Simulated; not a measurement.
**SiCF+ (triplet): one geometry, many settings**

Aim: run SiCF+ (triplet) at one geometry under a spread of methods and options, and see what each costs and gives.

Program: an electronic-structure code, Gaussian basis. Level of theory: the settings change from run to run. These are calculated values, not measurements.

30 further runs of the same task are left out: 6 for a known fault of the program, 9 that didn't finish, 15 set aside as unsound or not needed.

## 1. The geometry

The geometry is a PBE0/def2-TZVP stationary point (not a proven minimum) of the parent state, kept for this charge and spin.

3 atoms, charge 1, spin multiplicity 3.

Atoms are counted from 1 here; the program's logs count them from 0.

Bond lengths: F1–C2 1.299 Å, C2–Si3 1.895 Å. Angles: F1–C2–Si3 122.9°.

As a file:

```xyz
3
CFSi
F     0.0000   -0.2300    1.5483
C     0.0000    0.5580    0.5158
Si    0.0000   -0.0831   -1.2679
```

## 2. HF/cc-pVDZ

Input file in.yaml:

```yaml
crystal:
  periodic: [false, false, false]
  atoms:
    - {symbol: F, position_ang: [0.000000, -0.229980, 1.548266]}
    - {symbol: C, position_ang: [0.000000, 0.558036, 0.515839]}
    - {symbol: Si, position_ang: [0.000000, -0.083073, -1.267920]}
basis:
  gaussian: {orbitals: cc-pVDZ}
total_charge: 1
magnetization: {spin_polarized: false, initial_magnetization: 2}
hamiltonian: {xc: hf, pseudopotentials: {relativity: scalar}}
accuracy: high
output: {orbitals: {seedname: orbitals}}
```

Command:

```console
> dft run in.yaml --threads 1 --pin off --events-out ev --progress --plain --max-ram 2393MiB
```

The program printed:

```text
Functional definition: HF
  name "HF"
  cite "Fock, Z. Phys. 61, 126 (1930) doi:10.1007/BF01340294"
  parent pbe
  exchange = exact_x
  correlation = 0
927 factors; integrals over basis functions are off by at most 3.7e-9 eV
mean field evaluation 1: about -11597.3315 eV, gradient 4.8e1 eV
mean field evaluation 2: about -11597.3383 eV, gradient 4.8e1 eV
mean field evaluation 4: about -11603.5396 eV, gradient 4.4e0 eV
mean field evaluation 8: about -11604.1107 eV, gradient 3.9e-1 eV
mean field evaluation 16: about -11604.1145 eV, gradient 3.7e-8 eV
mean field evaluation 32: about -11597.9084 eV, gradient 1.8e1 eV
mean field evaluation 64: about -11604.1145 eV, gradient 1.4e-8 eV
mean field -11604.11451697 eV, -426.4433429472 hartree, gradient 1.4e-8 eV, S^2 2.000000; 0 other end points of the search recorded, 0 dependent functions left out
reference -11604.11451697 eV, -426.4433429472 hartree; 15, 13 occupied and 31, 33 virtual orbitals, 927 factors
Total energy: -11604.11451697 eV, -426.4433429472 hartree
Relativity: scalar
```

It took 0.9 s on 1 thread of Arm Neoverse V1, shared host.

## 3. BCCD(T) on UHF/6-31G*

Input file in.yaml:

```yaml
crystal:
  periodic: [false, false, false]
  atoms:
    - {symbol: F, position_ang: [0.000000, -0.229980, 1.548266]}
    - {symbol: C, position_ang: [0.000000, 0.558036, 0.515839]}
    - {symbol: Si, position_ang: [0.000000, -0.083073, -1.267920]}
basis:
  gaussian: {orbitals: "6-31G*", fitting: {mean_field: def2-universal-jkfit}}
total_charge: 1
magnetization: {spin_polarized: true, initial_magnetization: 2}
correlation: {method: bccd_t, electrons: outside_noble_gas}
accuracy: high
```

Launched as before.

The program printed (excerpt; [...] marks lines left out):

```text
Functional definition: HF
  name "HF"
  cite "Fock, Z. Phys. 61, 126 (1930) doi:10.1007/BF01340294"
  parent pbe
[...]
280 factors; integrals over basis functions are off by at most 8.9e-2 eV
[...]
mean field -11586.34544874 eV, -425.7903417343 hartree, gradient 3.7e-8 eV, S^2 2.165361; 6 other end points of the search recorded, 0 dependent functions left out
determinant -11586.34544874 eV, -425.7903417343 hartree, with singles and doubles -11595.59718155 eV, -426.1303366440 hartree
determinant -11584.48228245 eV, -425.7218716360 hartree, with singles and doubles -11593.70433579 eV, -426.0607758452 hartree
determinant -11583.94662037 eV, -425.7021864177 hartree, with singles and doubles -11593.19546753 eV, -426.0420752816 hartree
determinant -11583.47953391 eV, -425.6850213069 hartree, with singles and doubles -11592.58520010 eV, -426.0196483671 hartree
determinant -11582.97112000 eV, -425.6663374403 hartree, with singles and doubles -11591.75916101 eV, -425.9892919907 hartree
7 core orbitals not correlated: weight in the atoms' cores, before any rotation towards them, 1.000 or more for the frozen orbitals, at most 0.000 for the correlated occupied ones
reference -11586.34544874 eV, -425.7903417343 hartree; 8, 6 occupied and 34, 36 virtual orbitals, 280 factors
second order -8.36945403 eV of doubles, -0.00000000 eV of singles
cycle   1  -9.21331802 eV  change    3.8e-2 eV  update   2.8e-2
[...]
cycle  32  -9.20441540 eV  change   9.7e-10 eV  update   1.1e-9
perturbative correction -0.40378511 eV, -0.0148388291 hartree
Total energy: -11595.95364925 eV, -426.1434365903 hartree
```

It took 5.5 s on 1 thread of Arm Neoverse V1, shared host.

From the report: ⟨S²⟩ of the determinant 2.165 (pure triplet: 2.00); correlation -9.6082 eV; largest double amplitude 0.07.

## 4. BCCD(T) on ROHF/cc-pVDZ

Input file in.yaml:

```yaml
crystal:
  periodic: [false, false, false]
  atoms:
    - {symbol: F, position_ang: [0.000000, -0.229980, 1.548266]}
    - {symbol: C, position_ang: [0.000000, 0.558036, 0.515839]}
    - {symbol: Si, position_ang: [0.000000, -0.083073, -1.267920]}
basis:
  gaussian: {orbitals: cc-pVDZ}
total_charge: 1
magnetization: {spin_polarized: false, initial_magnetization: 2}
correlation: {method: bccd_t, electrons: outside_noble_gas}
scf: {lower_state_search: off}
output: {forces: true}
```

The command is unchanged.

The program printed (excerpt; [...] marks lines left out):

```text
Functional definition: HF
  name "HF"
  cite "Fock, Z. Phys. 61, 126 (1930) doi:10.1007/BF01340294"
  parent pbe
[...]
445 factors; integrals over basis functions are off by at most 1.0e-3 eV
[...]
mean field -11586.74664020 eV, -425.8050852483 hartree, gradient 1.4e-6 eV, S^2 2.000000; 0 other end points of the search recorded, 0 dependent functions left out
7 core orbitals not correlated: weight in the atoms' cores, before any rotation towards them, 1.000 or more for the frozen orbitals, at most 0.000 for the correlated occupied ones
reference -11586.74664020 eV, -425.8050852483 hartree; 8, 6 occupied and 31, 33 virtual orbitals, 445 factors
second order -9.03666194 eV of doubles, -0.08926093 eV of singles
cycle   1  -9.47270232 eV  change   -3.4e-1 eV  update   1.1e-1
[...]
cycle  20  -9.97524118 eV  change    3.1e-7 eV  update   1.1e-6
perturbative correction -0.39575563 eV, -0.0145437513 hartree
[...]
Total energy: -11597.11763701 eV, -426.1862123513 hartree
Atom 0 at     0.000000    -0.229980     1.548266 Å, force     0.000000     1.271778    -0.542995 eV/Å
Atom 1 at     0.000000     0.558036     0.515839 Å, force     0.000000    -1.763409     0.555753 eV/Å
Atom 2 at     0.000000    -0.083073    -1.267920 Å, force    -0.000000     0.491630    -0.012758 eV/Å
Dipole moment:     0.000000    -0.018783    -0.729163 e Å
Checks for a lower state left out: starts, cluster_reference, orbital_swaps, neighbouring_geometries, increment
```

Run time: 7 s. Hardware: 1 thread of Arm Neoverse V1, shared host.

From the report: correlation -10.3710 eV; largest double amplitude 0.07.

## 5. CISD/cc-pVDZ

Changes to in.yaml since step 4:

```diff
@@ -10,4 +10,4 @@
 magnetization: {spin_polarized: false, initial_magnetization: 2}
-correlation: {method: bccd_t, electrons: outside_noble_gas}
-scf: {lower_state_search: off}
+correlation: {active_space: {ras: {orbitals: [6, 2, 31], electrons: 14, max_holes: 2, max_particles: 2}, fixed_orbitals: true}}
+accuracy: high
 output: {forces: true}
```

The command is unchanged.

The program printed (excerpt; [...] marks lines left out):

```text
Functional definition: HF
  name "HF"
  cite "Fock, Z. Phys. 61, 126 (1930) doi:10.1007/BF01340294"
  parent pbe
[...]
927 factors; integrals over basis functions are off by at most 3.7e-9 eV
[...]
mean field -11586.74674975 eV, -425.8050892742 hartree, gradient 1.4e-8 eV, S^2 2.000000; 3 other end points of the search recorded, 0 dependent functions left out
reference -11586.74674975 eV, -425.8050892742 hartree; 15, 13 occupied and 31, 33 virtual orbitals, 927 factors
state -11595.75969690 eV, -426.1363089728 hartree
[...]
Total energy: -11595.75969690 eV, -426.1363089728 hartree
Atom 0 at     0.000000    -0.229980     1.548266 Å, force    -0.000000     1.443082    -0.935453 eV/Å
Atom 1 at     0.000000     0.558036     0.515839 Å, force     0.000000    -1.988056     0.593268 eV/Å
Atom 2 at     0.000000    -0.083073    -1.267920 Å, force    -0.000000     0.544974     0.342186 eV/Å
Dipole moment:    -0.000000     0.001268    -0.803944 e Å
```

Run time: 12 s. Hardware: 1 thread of Arm Neoverse V1, shared host.

From the report: 151,326 determinants.

## 6. The runs in one table

Where basis and cores are those of an earlier RCCSDT(Q)/cc-pVDZ run (-11597.1923 eV), and the state is the same kind, the miss against it is given.

```
                      level         correlated  functions  energy (eV)  from RCCSDT(Q) (meV)   time
HF/cc-pVDZ (relativity set)                            46  -11604.1145                        0.9 s
      BCCD(T) on UHF/6-31G*  outside noble gas         49  -11595.9536                        5.5 s
    BCCD(T) on ROHF/cc-pVDZ  outside noble gas         46  -11597.1176                  74.7    7 s
               CISD/cc-pVDZ  outside noble gas         46  -11595.7597                1432.6   12 s
```

## 7. Summary of results

| quantity | value |
| --- | --- |
| runs | 4 |
| quickest | HF/cc-pVDZ (relativity set), 0.9 s |
| slowest | CISD/cc-pVDZ, 12 s |

In words: Total energies in different bases, with other cores or another treatment of relativity can't be set against each other. CISD/cc-pVDZ took 14 times as long as HF/cc-pVDZ (relativity set); the jobs differ in more than the method. Among the correlated runs with a miss given, it spans +75 to +1433 meV.
